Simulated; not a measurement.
SiNi3 (Cu3Au type, Pm-3m) is relaxed with PBE (plane waves, PAW). What lattice parameters of the conventional cell result?

a = 3.506 Å.

Is it a metal or does it have a gap at this level?

No gap at this level.

Measured, for comparison: a (Å) 3.510 [temperature not stated; as given in Metallic Nickel Silicides: Experiments and Theory for NiSi and First Principles Calculations for Other Phases, arXiv:1602.05840] against 3.506. The calculation is for a static lattice.

The PBE relaxation kept the symmetry of its start. No spin polarisation was allowed.

Potentials: the earlier of the program's two PAW sets.
